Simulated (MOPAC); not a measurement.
**PM3 run of C6H6 (SMILES c1ccccc1)**

Aim: a structure relaxation of C6H6. 

The results are computed with MOPAC 23.2.5.

2 further runs of the same task are left out: 2 set aside as unsound or not needed.

**The experiment to reproduce.**

From Active Thermochemical Tables, for the gas at 298.15 K: heat of formation 19.9 kcal/mol.

The runs below are set against these values where they give the same quantity.

## (1) Starting point

C6H6 has 12 atoms, charge 0, and is taken as a singlet. As SMILES, `c1ccccc1`. All atoms were displaced at random from a relaxed shape. The run starts from this shape.

Bond lengths: C1–C2 1.398 Å, C2–C3 1.367 Å, C3–C4 1.404 Å, C4–C5 1.379 Å, C1–C6 1.391 Å, C5–C6 1.361 Å, C1–H7 1.079 Å, C2–H8 1.074 Å, C3–H9 1.099 Å, C4–H10 1.087 Å, C5–H11 1.071 Å, C6–H12 1.079 Å. Some angles: C1–C2–C3 119.4°, C2–C1–C6 120.2°, C2–C3–C4 120.1°, C3–C4–C5 119.5°, C4–C5–C6 120.9°, C1–C6–C5 119.7°, C1–C2–H8 119.0°, C3–C2–H8 121.5°, C2–C1–H7 118.4°, C6–C1–H7 121.4°.

## (2) A structure relaxation at PM3

Input file c6h6.mop:

```
PM3 EF CYCLES=300 GRADIENTS GNORM=0.01 MULLIK DISP AUX(PRECISION=9) THREADS=1
job C6H6

C     -0.871293    -0.986270     0.425598
C      0.382178    -0.853038     1.031017
C      1.234071     0.127804     0.604084
C      0.853308     0.987932    -0.437871
C     -0.373693     0.817939    -1.044815
C     -1.247422    -0.127437    -0.601782
H     -1.541100    -1.747325     0.795119
H      0.643514    -1.510412     1.839198
H      2.216395     0.257176     1.080669
H      1.535361     1.755667    -0.795104
H     -0.659163     1.482794    -1.834289
H     -2.216958    -0.255466    -1.056987
```

Command:

```
$ mopac c6h6.mop
```

c6h6.out:

```text
MOPAC v23.2.5
PM3 CALCULATION RESULTS
[...]
 *  GNORM      - EXIT WHEN GRADIENT NORM DROPS BELOW 0.010
[...]
           Empirical Formula: C6 H6  =    12 atoms
      MOLECULAR POINT GROUP   :   C2h
[...]
 CYCLE:     1 TIME:   0.004 TIME LEFT:  2.00D  GRAD.:    84.729 HEAT:  25.56912
[...]
 CYCLE:    39 TIME:   0.004 TIME LEFT:  2.00D  GRAD.:     0.026 HEAT:  23.38592
[...]
     SCF FIELD WAS ACHIEVED
[...]
                              SUM =         23.38592 KCAL/MOL = FINAL HEAT OF FORMATION
          TOTAL ENERGY            =       -802.82441 EV
          ELECTRONIC ENERGY       =      -3171.56200 EV
          CORE-CORE REPULSION     =       2368.73759 EV
          COSMO AREA              =        118.75 SQUARE ANGSTROMS
          COSMO VOLUME            =        107.33 CUBIC ANGSTROMS
          GRADIENT NORM           =          0.02628          =       0.00759 PER ATOM
          IONIZATION POTENTIAL    =          9.751318 EV
          HOMO LUMO ENERGIES (EV) =         -9.751  0.396
          NO. OF FILLED LEVELS    =         15
          MOLECULAR WEIGHT        =         78.1134         POINT GROUP:  D6h
[...]
                             CARTESIAN COORDINATES
   1    C       -0.877521969    -0.994026270     0.437703157
   2    C        0.369356687    -0.850567620     1.037655793
   3    C        1.243090482     0.138606486     0.597960068
   4    C        0.869988608     0.984122900    -0.441769575
   5    C       -0.376934750     0.840779406    -1.041519827
   6    C       -1.250689598    -0.148347096    -0.601863481
   7    H       -1.565042069    -1.772607472     0.783484863
   8    H        0.663090214    -1.516445999     1.855467615
   9    H        2.224342378     0.251531380     1.070109710
  10    H        1.557677007     1.762403322    -0.788015807
  11    H       -0.670532365     1.506143208    -1.859783163
  12    H       -2.231971044    -0.261148436    -1.073858260
[...]
              NET ATOMIC CHARGES AND DIPOLE CONTRIBUTIONS
  ATOM NO.   TYPE          CHARGE      No. of ELECS.   s-Pop       p-Pop
    1          C          -0.102120        4.1021     1.17947     2.92265
    2          C          -0.102107        4.1021     1.17947     2.92263
    3          C          -0.102098        4.1021     1.17947     2.92263
    4          C          -0.102105        4.1021     1.17945     2.92265
    5          C          -0.102111        4.1021     1.17945     2.92266
    6          C          -0.102113        4.1021     1.17946     2.92266
    7          H           0.102102        0.8979     0.89790
    8          H           0.102114        0.8979     0.89789
    9          H           0.102114        0.8979     0.89789
   10          H           0.102107        0.8979     0.89789
   11          H           0.102104        0.8979     0.89790
   12          H           0.102114        0.8979     0.89789
 DIPOLE           X         Y         Z       TOTAL
 POINT-CHG.     0.000    -0.000    -0.000     0.001
 HYBRID        -0.000    -0.000    -0.000     0.000
 SUM            0.000    -0.000    -0.000     0.001
[...]
 * JOB ENDED NORMALLY *
[...]
```

Run time: 0.14 s. Hardware: 1 thread of Arm Neoverse V2, shared host.

The path in brief:

```csv
step,energy from the first frame kept (eV),largest force (eV/Å)
0,0.0000,1.9440
2,-0.0612,1.3284
4,-0.0904,0.3167
6,-0.0921,0.2853
8,-0.0938,0.1459
10,-0.0941,0.1334
12,-0.0945,0.0689
14,-0.0946,0.0401
16,-0.0946,0.0158
18,-0.0947,0.0073
20,-0.0947,0.0054
22,-0.0947,0.0032
24,-0.0947,0.0018
26,-0.0947,0.0010
28,-0.0947,0.0008
30,-0.0947,0.0006
32,-0.0947,0.0006
34,-0.0947,0.0010
36,-0.0947,0.0006
38,-0.0947,0.0006
```

After the run. Bond lengths: C1–C2 1.391 Å, C2–C3 1.391 Å, C3–C4 1.391 Å, C4–C5 1.391 Å, C1–C6 1.391 Å, C5–C6 1.391 Å, C1–H7 1.095 Å, C2–H8 1.095 Å, C3–H9 1.095 Å, C4–H10 1.095 Å, C5–H11 1.095 Å, C6–H12 1.095 Å. Some angles: C1–C2–C3 120.0°, C2–C1–C6 120.0°, C2–C3–C4 120.0°, C3–C4–C5 120.0°, C4–C5–C6 120.0°, C1–C6–C5 120.0°, C1–C2–H8 120.0°, C3–C2–H8 120.0°, C2–C1–H7 120.0°, C6–C1–H7 120.0°.

## (3) Outcome

At PM3:

| quantity | value |
| --- | --- |
| total energy at the end | -29.50325 Eh |
| dipole moment | 0.00 D |
| HOMO energy | -9.75 eV |
| LUMO energy | 0.40 eV |
| HOMO–LUMO gap | 10.15 eV |
| heat of formation | 23.4 kcal/mol |

In words: At the final geometry: Bond lengths: C1–C2 1.391 Å, C2–C3 1.391 Å, C3–C4 1.391 Å, C4–C5 1.391 Å, C1–C6 1.391 Å, C5–C6 1.391 Å, C1–H7 1.095 Å, C2–H8 1.095 Å, C3–H9 1.095 Å, C4–H10 1.095 Å, C5–H11 1.095 Å, C6–H12 1.095 Å. Some angles: C1–C2–C3 120.0°, C2–C1–C6 120.0°, C2–C3–C4 120.0°, C3–C4–C5 120.0°, C4–C5–C6 120.0°, C1–C6–C5 120.0°, C1–C2–H8 120.0°, C3–C2–H8 120.0°, C2–C1–H7 120.0°, C6–C1–H7 120.0°. The optimisation took 38 steps and changed the energy by -0.095 eV. The measured heat of formation at 298 K is 19.9 kcal/mol (Active Thermochemical Tables); the method is off by +3.5 kcal/mol.
